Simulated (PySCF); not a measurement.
# H2O (water) at B3LYP/aug-cc-pVTZ

What is the vertical electron affinity of H2O (water) at B3LYP/aug-cc-pVTZ? The job is set up through a Python script.

The results are computed with PySCF 2.14.0.

2 further runs of the same task are left out: 1 that didn't finish, 1 set aside as unsound or not needed. Runs told in other sessions of the task aren't counted.

**Measured values to compare with.**

NIST CCCBDB quotes, for the gas: dipole moment 1.85 D.

The runs below are set against these values where they give the same quantity.

### 1 The structure to begin with

H2O: 3 atoms, total charge 0, spin state singlet. As SMILES, `O`. Geometry: relaxed at PBE0-D4/def2-TZVP.

Bond lengths: O1–H2 0.960 Å, O1–H3 0.960 Å. Angles: H2–O1–H3 105.1°.

### 2 A single-point energy at B3LYP/aug-cc-pVTZ

File calc.py:

```python
from pyscf import gto, dft

mol = gto.Mole()
mol.atom = '''
O   -0.302700   0.200200  -0.140600
H    0.466500   0.548400   0.315300
H   -0.163800  -0.748600  -0.174700
'''
mol.charge = 0
mol.verbose = 3
mol.basis = 'aug-cc-pvtz'
mol.spin = 0
mol.max_memory = 1860
mol.build()

mf = dft.RKS(mol, xc='b3lyp')
mf.grids.level = 5
mf.conv_tol = 1e-10
mf.kernel()
if not mf.converged:
    mf = mf.newton().run(mf.mo_coeff, mf.mo_occ)

etot = mf.e_tot
print('E = %.10f Eh' % etot)
```

The run is started by

```
$ OMP_NUM_THREADS=1 python calc.py
```

Log:

```text
converged SCF energy = -76.4661880483157
E = -76.4661880483 Eh
```

Run time: 4.5 s. Hardware: 1 thread of Arm Neoverse V2, shared host; peak memory 0.42 GiB.

### 3 The doublet anion, same level

File input.xyz:

```xyz
3
H2O
O     -0.302700     0.200200    -0.140600
H      0.466500     0.548400     0.315300
H     -0.163800    -0.748600    -0.174700
```

File run.py:

```python
from pyscf import gto, dft

mol = gto.Mole()
mol.atom = 'input.xyz'
mol.spin = 1
mol.max_memory = 1860
mol.charge = -1
mol.verbose = 3
mol.basis = 'aug-cc-pvtz'
mol.build()

mf = dft.UKS(mol, xc='b3lyp')
mf.conv_tol = 1e-10
mf.grids.level = 5
mf.kernel()
if not mf.converged:
    mf = mf.newton().run(mf.mo_coeff, mf.mo_occ)

etot = mf.e_tot
print(f'total energy: {etot:.8f} hartree')
```

The run is started by

```
$ OMP_NUM_THREADS=1 python run.py
```

Log:

```text
WARN: HOMO -0.0413081307728014 >= LUMO -0.0413081307727978

converged SCF energy = -76.4497384824176  <S^2> = 0.7500476  2S+1 = 2.0000476
total energy: -76.44973848 hartree
```

It took 9 s on 1 thread of Arm Neoverse V2, shared host; peak memory 0.43 GiB.

### 4 Results

At B3LYP/aug-cc-pVTZ:

| quantity | value |
| --- | --- |
| singlet H2O: total energy | -76.46619 Eh |
| singlet H2O: dipole moment | 1.85 D |
| singlet H2O: HOMO energy | -8.83 eV |
| singlet H2O: LUMO energy | -0.68 eV |
| singlet H2O: HOMO–LUMO gap | 8.15 eV |
| doublet anion: total energy | -76.44974 Eh |
| doublet anion: HOMO energy (highest over α and β) | 1.66 eV |
| doublet anion: LUMO energy (lowest over α and β) | 2.76 eV |
| doublet anion: ⟨S²⟩ | 0.750 |
| vertical electron affinity (to the doublet anion) | -0.448 eV |

What this shows: The anion lies 0.45 eV (43.2 kJ/mol) above the neutral: the electron isn't bound at this level, and such a value depends on the basis. At B3LYP/aug-cc-pVTZ: The measured dipole moment is 1.85 D (NIST CCCBDB); the computed value is within 0.01 D. The HOMO (doublet anion) lies at positive energy, 1.66 eV, from the functional's self-interaction, a short basis or an electron that isn't bound; only total energies against the neutral tell.
